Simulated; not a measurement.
# CH3ClN2: one molecule under many settings

How do the results and run time of CH3ClN2 respond when the settings are drawn wide?

The runs use an electronic-structure code, Gaussian basis; the settings change from run to run.

## Step 1: The molecule

An earlier PBE0-D4 in a triple-zeta def2 set relaxation fixed the geometry.

SMILES `N=C(N)Cl`, 7 atoms, charge 0, spin multiplicity 1.

Atoms are counted from 1 here; the program's logs count them from 0.

Bond lengths: N1–C2 1.253 Å, N1–H5 1.011 Å, C2–N3 1.356 Å, C2–Cl4 1.771 Å, N3–H6 1.006 Å, N3–H7 1.003 Å. Angles: C2–N1–H5 113.3°, N1–C2–N3 124.6°, N1–C2–Cl4 124.4°, N3–C2–Cl4 111.0°, C2–N3–H6 115.5°, C2–N3–H7 118.7°, H6–N3–H7 117.9°.

## Step 2: PBE/STO-3G

Options: charge -1, multiplicity 2.

File in.yaml:

```yaml
crystal:
  periodic: [false, false, false]
  atoms:
    - {symbol: N, position_ang: [-0.598290, 1.245157, -0.155719]}
    - {symbol: C, position_ang: [-0.234498, 0.046051, -0.142440]}
    - {symbol: N, position_ang: [0.756740, -0.448970, 0.638898]}
    - {symbol: Cl, position_ang: [-0.983734, -1.237765, -1.105536]}
    - {symbol: H, position_ang: [-1.391501, 1.415984, -0.759261]}
    - {symbol: H, position_ang: [1.338959, 0.238301, 1.087860]}
    - {symbol: H, position_ang: [1.173625, -1.326758, 0.390598]}
basis:
  gaussian: {orbitals: STO-3G}
total_charge: -1
magnetization: {spin_polarized: true, initial_magnetization: 1}
hamiltonian: {xc: {name: PBE}}
output: {forces: true}
```

Started as:

```
> dft run in.yaml --threads 2 --pin off --events-out ev --progress --plain --max-ram 4352MiB
```

Output:

```text
Functional definition: PBE
  name "PBE"
  cite "Perdew, Burke & Ernzerhof, Phys. Rev. Lett. 77, 3865 (1996) doi:10.1103/PhysRevLett.77.3865"
  parent pbe
  parameter kappa = 0.804
  parameter beta = 0.06672455060314922
  exchange = pbe_x(kappa = kappa, mu = beta*pi^2/3)
  correlation = pbe_c(beta = beta)
349 factors; integrals over basis functions are off by at most 3.0e-5 eV
mean field evaluation 1: about -16378.9100 eV, gradient 1.8e1 eV
mean field evaluation 2: about -16354.1756 eV, gradient 6.8e1 eV
mean field evaluation 4: about -16379.9890 eV, gradient 1.0e1 eV
mean field evaluation 8: about -16381.1475 eV, gradient 1.2e-1 eV
mean field evaluation 16: about -16381.0994 eV, gradient 1.6e-4 eV
mean field evaluation 32: about -16381.0064 eV, gradient 5.1e-1 eV
mean field -16381.09935227 eV, -601.9942976882 hartree, gradient 6.5e-6 eV, S^2 0.751174; 3 other end points of the search recorded, 0 dependent functions left out
the calculation of the forces begins
reference -16381.09937128 eV, -601.9942983865 hartree; 21, 20 occupied and 6, 7 virtual orbitals, 349 factors
Total energy: -16381.09937128 eV, -601.9942983865 hartree
Atom 0 at    -0.598290     1.245157    -0.155719 Å, force    -1.592782    10.034204     2.457814 eV/Å
Atom 1 at    -0.234498     0.046051    -0.142440 Å, force     1.039147    -3.378737    -2.862560 eV/Å
Atom 2 at     0.756740    -0.448970     0.638898 Å, force     1.313431    -2.113967     4.889378 eV/Å
Atom 3 at    -0.983734    -1.237765    -1.105536 Å, force    -2.379099    -4.177795    -2.098968 eV/Å
Atom 4 at    -1.391501     1.415984    -0.759261 Å, force    -1.450092     0.288653    -1.761070 eV/Å
Atom 5 at     1.338959     0.238301     1.087860 Å, force     1.292608     1.120418     0.528840 eV/Å
Atom 6 at     1.173625    -1.326758     0.390598 Å, force     1.776787    -1.772777    -1.153435 eV/Å
Dipole moment:     0.255728    -0.471054    -0.074057 e Å
```

Run time: 0.8 s. Hardware: 2 threads of INTEL XEON PLATINUM 8581C at 2.10GHz, shared host.

Largest force 10.453 eV/Å, ⟨S²⟩ 0.751.

## Step 3: B97/def2-SVP

Set apart from the defaults: charge +1, multiplicity 2, relativity set to none.

Edit in.yaml of step 2 so:

```diff
@@ -11,6 +11,6 @@
 basis:
-  gaussian: {orbitals: STO-3G}
-total_charge: -1
+  gaussian: {orbitals: def2-SVP}
+total_charge: 1
 magnetization: {spin_polarized: true, initial_magnetization: 1}
-hamiltonian: {xc: {name: PBE}}
+hamiltonian: {xc: {name: B97}, pseudopotentials: {relativity: none}}
 output: {forces: true}
```

Launched as before.

Output (excerpt; [...] marks lines left out):

```text
Functional definition: B97
  name "B97"
  cite "Becke, J. Chem. Phys. 107, 8554 (1997) doi:10.1063/1.475007"
[...]
      + integral(e_c_pw_opposite_spin*poly(b97_u_opposite, cos0, cos1, cos2))
749 factors; integrals over basis functions are off by at most 1.0e-3 eV
[...]
mean field -16568.79459231 eV, -608.8919705349 hartree, gradient 9.5e-6 eV, S^2 0.769922; 2 other end points of the search recorded, 0 dependent functions left out
[...]
reference -16568.79460648 eV, -608.8919710558 hartree; 20, 19 occupied and 55, 56 virtual orbitals, 749 factors
Total energy: -16568.79460648 eV, -608.8919710558 hartree
Atom 0 at    -0.598290     1.245157    -0.155719 Å, force    -0.339127     3.312917     0.973960 eV/Å
Atom 1 at    -0.234498     0.046051    -0.142440 Å, force     0.714602    -5.599858    -0.402209 eV/Å
Atom 2 at     0.756740    -0.448970     0.638898 Å, force    -0.603246     1.841552    -1.111310 eV/Å
Atom 3 at    -0.983734    -1.237765    -1.105536 Å, force    -0.015949     0.580089     0.171179 eV/Å
Atom 4 at    -1.391501     1.415984    -0.759261 Å, force    -0.531148     0.437870    -0.618861 eV/Å
Atom 5 at     1.338959     0.238301     1.087860 Å, force     0.538071     0.547139     0.860839 eV/Å
Atom 6 at     1.173625    -1.326758     0.390598 Å, force     0.236797    -1.119708     0.126403 eV/Å
Dipole moment:     0.554730     0.178366     0.356468 e Å
```

It took 6.5 s on 2 threads of INTEL XEON PLATINUM 8581C at 2.10GHz, shared host; peak memory 0.26 GiB.

Largest force 5.660 eV/Å, ⟨S²⟩ 0.770.

## Step 4: RPBE/def2-TZVPP

Set apart from the defaults: charge -1, multiplicity 2, atoms shaken by 0.15 Å.

File in.yaml:

```yaml
crystal:
  periodic: [false, false, false]
  atoms:
    - {symbol: N, position_ang: [-0.604787, 1.478520, -0.074525]}
    - {symbol: C, position_ang: [-0.316893, 0.097851, -0.229156]}
    - {symbol: N, position_ang: [0.862501, -0.308579, 0.436007]}
    - {symbol: Cl, position_ang: [-1.163995, -1.255102, -1.328170]}
    - {symbol: H, position_ang: [-1.558101, 1.633882, -0.635842]}
    - {symbol: H, position_ang: [1.120967, 0.225606, 1.157327]}
    - {symbol: H, position_ang: [1.409428, -1.135871, 0.692749]}
basis:
  gaussian: {orbitals: def2-TZVPP}
total_charge: -1
magnetization: {spin_polarized: true, initial_magnetization: 1}
hamiltonian: {xc: {name: RPBE}}
output: {forces: true}
```

Launched as before.

Output (excerpt; [...] marks lines left out):

```text
Functional definition: RPBE
  name "RPBE"
  cite "Hammer, Hansen & Nørskov, Phys. Rev. B 59, 7413 (1999) doi:10.1103/PhysRevB.59.7413"
  cite "Perdew, Burke & Ernzerhof, Phys. Rev. Lett. 77, 3865 (1996) doi:10.1103/PhysRevLett.77.3865"
[...]
961 factors; their error is unknown
[...]
mean field -16586.96618717 eV, -609.5597643288 hartree, gradient 1.2e-5 eV, S^2 0.754677; 5 other end points of the search recorded, 0 dependent functions left out
[...]
reference -16586.96622226 eV, -609.5597656185 hartree; 21, 20 occupied and 156, 157 virtual orbitals, 961 factors
Total energy: -16586.96622226 eV, -609.5597656185 hartree
Atom 0 at    -0.604787     1.478520    -0.074525 Å, force    -0.982885    -3.505167    -1.590607 eV/Å
Atom 1 at    -0.316893     0.097851    -0.229156 Å, force     0.809529     5.384730     2.786953 eV/Å
Atom 2 at     0.862501    -0.308579     0.436007 Å, force    -0.334086    -2.020762    -2.437273 eV/Å
Atom 3 at    -1.163995    -1.255102    -1.328170 Å, force    -1.565173    -2.511851    -2.338122 eV/Å
Atom 4 at    -1.558101     1.633882    -0.635842 Å, force     2.114720    -0.599049     1.221534 eV/Å
Atom 5 at     1.120967     0.225606     1.157327 Å, force     1.266832     4.125393     3.751139 eV/Å
Atom 6 at     1.409428    -1.135871     0.692749 Å, force    -1.308937    -0.873293    -1.393625 eV/Å
Dipole moment:     0.171055    -0.282648     0.134701 e Å
```

Run time: 4.9 s. Hardware: 2 threads of INTEL XEON PLATINUM 8581C at 2.10GHz, shared host; peak memory 0.27 GiB.

Largest force 6.117 eV/Å, ⟨S²⟩ 0.755.

## Step 5: BCCD(T)/def2-SVPD

This run has finite nuclei, the search for lower states set to off.

File in.yaml:

```yaml
crystal:
  periodic: [false, false, false]
  atoms:
    - {symbol: N, position_ang: [-0.598290, 1.245157, -0.155719]}
    - {symbol: C, position_ang: [-0.234498, 0.046051, -0.142440]}
    - {symbol: N, position_ang: [0.756740, -0.448970, 0.638898]}
    - {symbol: Cl, position_ang: [-0.983734, -1.237765, -1.105536]}
    - {symbol: H, position_ang: [-1.391501, 1.415984, -0.759261]}
    - {symbol: H, position_ang: [1.338959, 0.238301, 1.087860]}
    - {symbol: H, position_ang: [1.173625, -1.326758, 0.390598]}
basis:
  gaussian: {orbitals: def2-SVPD, nuclear_model: gaussian}
hamiltonian: {xc: {name: HF}}
correlation: {method: bccd_t}
scf: {lower_state_search: off}
```

Same command.

Output (excerpt; [...] marks lines left out):

```text
Functional definition: HF
  name "HF"
  cite "Fock, Z. Phys. 61, 126 (1930) doi:10.1007/BF01340294"
  parent pbe
[...]
1073 factors; integrals over basis functions are off by at most 9.3e-4 eV
[...]
mean field -16538.14689663 eV, -607.7656884924 hartree, gradient 6.8e-6 eV, S^2 0.000000; 0 other end points of the search recorded, 0 dependent functions left out
8 core orbitals not correlated: weight in the atoms' cores, before any rotation towards them, 1.000 or more for the frozen orbitals, at most 0.000 for the correlated occupied ones
reference -16538.14689663 eV, -607.7656884924 hartree; 12, 12 occupied and 91, 91 virtual orbitals, 1073 factors
second order -17.26119774 eV of doubles, -0.00000000 eV of singles
cycle   1  -17.47871855 eV  change   -2.2e-1 eV  update   9.8e-2
[...]
cycle  10  -17.96275131 eV  change    1.2e-5 eV  update   1.3e-5
perturbative correction -0.72019354 eV, -0.0264666246 hartree
Total energy: -16556.82984148 eV, -608.4522740519 hartree
Checks for a lower state left out: stability, starts, cluster_reference, orbital_swaps, neighbouring_geometries, increment
```

Wall time 6.5 s (2 threads of INTEL XEON PLATINUM 8581C at 2.10GHz, shared host); peak memory 0.7 GiB.

## Step 6: B2GP-PLYP/aug-cc-pVTZ

Set apart from the defaults: the search for lower states set to full.

Edit in.yaml of step 5 so:

```diff
@@ -11,5 +11,5 @@
 basis:
-  gaussian: {orbitals: def2-SVPD, nuclear_model: gaussian}
-hamiltonian: {xc: {name: HF}}
-correlation: {method: bccd_t}
-scf: {lower_state_search: off}
+  gaussian: {orbitals: aug-cc-pVTZ}
+hamiltonian: {xc: {name: B2GP-PLYP}}
+scf: {lower_state_search: full}
+output: {forces: true}
```

Same command.

Output (excerpt; [...] marks lines left out):

```text
Functional definition: B2GP-PLYP
  name "B2GP-PLYP"
  cite "Karton, Tarnopolsky, Lamère, Schatz & Martin, J. Phys. Chem. A 112, 12868 (2008) doi:10.1021/jp801805p"
  cite "Becke, Phys. Rev. A 38, 3098 (1988) doi:10.1103/PhysRevA.38.3098"
  cite "Lee, Yang & Parr, Phys. Rev. B 37, 785 (1988) doi:10.1103/PhysRevB.37.785"
[...]
1476 factors; integrals over basis functions are off by at most 8.6e-4 eV
[...]
mean field -16573.27281673 eV, -609.0565422470 hartree, gradient 1.6e-6 eV, S^2 0.000000; 0 other end points of the search recorded, 0 dependent functions left out
8 core orbitals not correlated: weight in the atoms' cores, before any rotation towards them, 1.000 or more for the frozen orbitals, at most 0.000 for the correlated occupied ones
reference -16573.27294136 eV, -609.0565468270 hartree; 12, 12 occupied and 237, 237 virtual orbitals, 1476 factors
second order -24.43005040 eV of doubles, -0.00000000 eV of singles
[...]
Total energy: -16582.06775950 eV, -609.3797504325 hartree
Atom 0 at    -0.598290     1.245157    -0.155719 Å, force    -0.151645     0.301099    -0.043863 eV/Å
Atom 1 at    -0.234498     0.046051    -0.142440 Å, force     0.020381    -0.099046    -0.038008 eV/Å
Atom 2 at     0.756740    -0.448970     0.638898 Å, force     0.225847    -0.075497     0.157089 eV/Å
Atom 3 at    -0.983734    -1.237765    -1.105536 Å, force    -0.087559    -0.134023    -0.105060 eV/Å
Atom 4 at    -1.391501     1.415984    -0.759261 Å, force     0.074777    -0.017623     0.056125 eV/Å
Atom 5 at     1.338959     0.238301     1.087860 Å, force    -0.047486    -0.076044    -0.051229 eV/Å
Atom 6 at     1.173625    -1.326758     0.390598 Å, force    -0.034314     0.101133     0.024945 eV/Å
Dipole moment:     0.307493    -0.217936     0.037580 e Å
```

Run time: 19 s. Hardware: 2 threads of INTEL XEON PLATINUM 8581C at 2.10GHz, shared host; peak memory 0.93 GiB.

Largest force 0.340 eV/Å, dipole 1.82 D.

## Step 7: B2PLYP/def2-TZVP

Edit in.yaml of step 6 so:

```diff
@@ -11,5 +11,4 @@
 basis:
-  gaussian: {orbitals: aug-cc-pVTZ}
-hamiltonian: {xc: {name: B2GP-PLYP}}
-scf: {lower_state_search: full}
+  gaussian: {orbitals: def2-TZVP}
+hamiltonian: {xc: {name: B2PLYP}}
 output: {forces: true}
```

The command is unchanged.

Output (excerpt; [...] marks lines left out):

```text
Functional definition: B2PLYP
  name "B2PLYP"
  cite "Grimme, J. Chem. Phys. 124, 034108 (2006) doi:10.1063/1.2148954"
  cite "Becke, Phys. Rev. A 38, 3098 (1988) doi:10.1103/PhysRevA.38.3098"
  cite "Lee, Yang & Parr, Phys. Rev. B 37, 785 (1988) doi:10.1103/PhysRevB.37.785"
[...]
963 factors; integrals over basis functions are off by at most 1.1e-3 eV
[...]
mean field -16576.92464295 eV, -609.1907443853 hartree, gradient 2.1e-6 eV, S^2 0.000000; 0 other end points of the search recorded, 0 dependent functions left out
8 core orbitals not correlated: weight in the atoms' cores, before any rotation towards them, 1.000 or more for the frozen orbitals, at most 0.000 for the correlated occupied ones
reference -16576.92478026 eV, -609.1907494312 hartree; 12, 12 occupied and 128, 128 virtual orbitals, 963 factors
second order -24.92148003 eV of doubles, -0.00000000 eV of singles
[...]
Total energy: -16583.65357986 eV, -609.4380282559 hartree
Atom 0 at    -0.598290     1.245157    -0.155719 Å, force    -0.093663     0.368985     0.014601 eV/Å
Atom 1 at    -0.234498     0.046051    -0.142440 Å, force     0.011652    -0.102171    -0.042864 eV/Å
Atom 2 at     0.756740    -0.448970     0.638898 Å, force     0.189494    -0.094021     0.179803 eV/Å
Atom 3 at    -0.983734    -1.237765    -1.105536 Å, force    -0.124978    -0.198982    -0.152191 eV/Å
Atom 4 at    -1.391501     1.415984    -0.759261 Å, force    -0.015244     0.017540    -0.007530 eV/Å
Atom 5 at     1.338959     0.238301     1.087860 Å, force     0.016563     0.005378     0.005417 eV/Å
Atom 6 at     1.173625    -1.326758     0.390598 Å, force     0.016175     0.003272     0.002764 eV/Å
Dipole moment:     0.311220    -0.224694     0.032433 e Å
```

Wall time 5.5 s (2 threads of INTEL XEON PLATINUM 8581C at 2.10GHz, shared host); peak memory 0.5 GiB.

Largest force 0.381 eV/Å, dipole 1.85 D.

## Step 8: B2GP-PLYP/ANO-RCC-VTZP

This run has atoms shaken by 0.08 Å.

File in.yaml:

```yaml
crystal:
  periodic: [false, false, false]
  atoms:
    - {symbol: N, position_ang: [-0.427587, 1.314261, -0.137787]}
    - {symbol: C, position_ang: [-0.180478, 0.107736, -0.048472]}
    - {symbol: N, position_ang: [0.792056, -0.309719, 0.625048]}
    - {symbol: Cl, position_ang: [-1.018474, -1.342700, -1.145777]}
    - {symbol: H, position_ang: [-1.253996, 1.433335, -0.583237]}
    - {symbol: H, position_ang: [1.422778, 0.244417, 0.995982]}
    - {symbol: H, position_ang: [1.174394, -1.364973, 0.563999]}
basis:
  gaussian: {orbitals: ANO-RCC-VTZP}
hamiltonian: {xc: {name: B2GP-PLYP}}
```

The command is unchanged.

Output (excerpt; [...] marks lines left out):

```text
Functional definition: B2GP-PLYP
  name "B2GP-PLYP"
  cite "Karton, Tarnopolsky, Lamère, Schatz & Martin, J. Phys. Chem. A 112, 12868 (2008) doi:10.1021/jp801805p"
  cite "Becke, Phys. Rev. A 38, 3098 (1988) doi:10.1103/PhysRevA.38.3098"
  cite "Lee, Yang & Parr, Phys. Rev. B 37, 785 (1988) doi:10.1103/PhysRevB.37.785"
[...]
1001 factors; integrals over basis functions are off by at most 1.1e-3 eV
[...]
mean field -16612.65815033 eV, -610.5039265606 hartree, gradient 4.9e-6 eV, S^2 0.000000; 0 other end points of the search recorded, 0 dependent functions left out
8 core orbitals not correlated: weight in the atoms' cores, before any rotation towards them, 1.000 or more for the frozen orbitals, at most 0.000 for the correlated occupied ones
reference -16612.65827261 eV, -610.5039310540 hartree; 12, 12 occupied and 146, 146 virtual orbitals, 1001 factors
second order -24.29693439 eV of doubles, -0.00000000 eV of singles
Total energy: -16621.40516898 eV, -610.8253735671 hartree
Relativity: scalar
```

Wall time 7 s (2 threads of INTEL XEON PLATINUM 8581C at 2.10GHz, shared host); peak memory 0.38 GiB.

## Step 9: HSE06/pcseg-2

Set apart from the defaults: a grid of angular degree 23, D4 dispersion.

File in.yaml:

```yaml
crystal:
  periodic: [false, false, false]
  atoms:
    - {symbol: N, position_ang: [-0.598290, 1.245157, -0.155719]}
    - {symbol: C, position_ang: [-0.234498, 0.046051, -0.142440]}
    - {symbol: N, position_ang: [0.756740, -0.448970, 0.638898]}
    - {symbol: Cl, position_ang: [-0.983734, -1.237765, -1.105536]}
    - {symbol: H, position_ang: [-1.391501, 1.415984, -0.759261]}
    - {symbol: H, position_ang: [1.338959, 0.238301, 1.087860]}
    - {symbol: H, position_ang: [1.173625, -1.326758, 0.390598]}
basis:
  gaussian: {orbitals: pcseg-2, final_grid: {core_spheres: 8, valence_spheres: 7, degree: 23}}
hamiltonian: {xc: {name: HSE06}, dispersion: d4}
```

The command is unchanged.

Output (excerpt; [...] marks lines left out):

```text
Functional definition: HSE06
  name "HSE06"
  cite "Heyd, Scuseria & Ernzerhof, J. Chem. Phys. 118, 8207 (2003) doi:10.1063/1.1564060"
  cite "Krukau, Vydrov, Izmaylov & Scuseria, J. Chem. Phys. 125, 224106 (2006) doi:10.1063/1.2404663"
  cite "Heyd & Scuseria, J. Chem. Phys. 120, 7274 (2004) doi:10.1063/1.1668634"
  cite "Ernzerhof & Perdew, J. Chem. Phys. 109, 3313 (1998) doi:10.1063/1.476928"
  cite "Perdew, Burke & Ernzerhof, Phys. Rev. Lett. 77, 3865 (1996) doi:10.1103/PhysRevLett.77.3865"
  parent pbe
[...]
  # The whole range is PBE's own exchange, as in plane waves. The composition of these papers is wPBEh.
[...]
893 factors; their error is unknown
68 factors; integrals over basis functions are off by at most 4.7e-7 eV
[...]
mean field -16581.56328173 eV, -609.3612112165 hartree, gradient 2.2e-5 eV, S^2 0.000000; 0 other end points of the search recorded, 0 dependent functions left out
reference -16581.56331435 eV, -609.3612124152 hartree; 20, 20 occupied and 146, 146 virtual orbitals, 893 factors
Total energy: -16581.66163993 eV, -609.3648258133 hartree
```

Wall time 1.3 s (2 threads of INTEL XEON PLATINUM 8581C at 2.10GHz, shared host); peak memory 0.33 GiB.

## Step 10: RPA/x2c-TZVPPall

This run has atoms shaken by 0.03 Å.

File in.yaml:

```yaml
crystal:
  periodic: [false, false, false]
  atoms:
    - {symbol: N, position_ang: [-0.602727, 1.247101, -0.116853]}
    - {symbol: C, position_ang: [-0.201160, 0.088786, -0.140002]}
    - {symbol: N, position_ang: [0.747265, -0.483401, 0.642909]}
    - {symbol: Cl, position_ang: [-0.964834, -1.300864, -1.095940]}
    - {symbol: H, position_ang: [-1.351681, 1.436356, -0.729430]}
    - {symbol: H, position_ang: [1.366952, 0.213173, 1.027438]}
    - {symbol: H, position_ang: [1.166929, -1.284029, 0.381808]}
basis:
  gaussian: {orbitals: x2c-TZVPPall}
hamiltonian: {xc: {name: HF}}
correlation: {method: rpa}
```

The command is unchanged.

Output:

```text
Functional definition: HF
  name "HF"
  cite "Fock, Z. Phys. 61, 126 (1930) doi:10.1007/BF01340294"
  parent pbe
  exchange = exact_x
  correlation = 0
1074 factors; integrals over basis functions are off by at most 8.4e-4 eV
mean field evaluation 1: about -16583.3751 eV, gradient 4.0e1 eV
mean field evaluation 2: about -16583.5908 eV, gradient 4.0e1 eV
mean field evaluation 4: about -16586.8626 eV, gradient 4.1e0 eV
mean field evaluation 8: about -16586.9385 eV, gradient 5.5e-1 eV
mean field -16586.94148358 eV, -609.5588564887 hartree, gradient 8.1e-6 eV, S^2 0.000000; 0 other end points of the search recorded, 0 dependent functions left out
8 core orbitals not correlated: weight in the atoms' cores, before any rotation towards them, 1.000 or more for the frozen orbitals, at most 0.000 for the correlated occupied ones
reference -16586.94148358 eV, -609.5588564887 hartree; 12, 12 occupied and 157, 157 virtual orbitals, 1074 factors
Total energy: -16610.79188018 eV, -610.4353423975 hartree
Relativity: scalar
```

It took 2.3 s on 2 threads of INTEL XEON PLATINUM 8581C at 2.10GHz, shared host; peak memory 0.32 GiB.

## Step 11: The runs in one table

| level | charge | multiplicity | geometry | functions | energy (eV) | time |
| --- | --- | --- | --- | --- | --- | --- |
| PBE/STO-3G | -1 | 2 | relaxed | 27 | -16381.099 | 0.8 s |
| B97/def2-SVP | 1 | 2 | relaxed | 75 | -16568.795 | 6.5 s |
| RPBE/def2-TZVPP | -1 | 2 | shaken | 177 | -16586.966 | 4.9 s |
| BCCD(T)/def2-SVPD | 0 | 1 | relaxed | 111 | -16556.830 | 6.5 s |
| B2GP-PLYP/aug-cc-pVTZ | 0 | 1 | relaxed | 257 | -16582.068 | 19 s |
| B2PLYP/def2-TZVP | 0 | 1 | relaxed | 148 | -16583.654 | 5.5 s |
| B2GP-PLYP/ANO-RCC-VTZP | 0 | 1 | shaken | 166 | -16621.405 | 7 s |
| HSE06/pcseg-2 | 0 | 1 | relaxed | 166 | -16581.662 | 1.3 s |
| RPA/x2c-TZVPPall | 0 | 1 | shaken | 177 | -16610.792 | 2.3 s |

## Step 12: Outcome

| quantity | value |
| --- | --- |
| runs | 9 |
| quickest | PBE/STO-3G, 0.8 s |
| slowest | B2GP-PLYP/aug-cc-pVTZ, 19 s |
| spread of total energies, same state and geometry | 26.8 eV |
| dipole, same state and geometry | 1.82 to 1.85 D |

What this shows: B2GP-PLYP/aug-cc-pVTZ took 23 times as long as PBE/STO-3G. The jobs differ in tasks and options as well as level. The totals spread over 27 eV; they can't be compared across methods or bases. At the PBE0-D4/def2-TZVP geometry and in the same state, runs without warnings or point charges leave forces up to 0.38 eV/Å (B2PLYP/def2-TZVP).

Hardware for the timed runs behind this: 2 threads of Intel Xeon Platinum 8581C. The machines were shared with other jobs. The program was a development build.
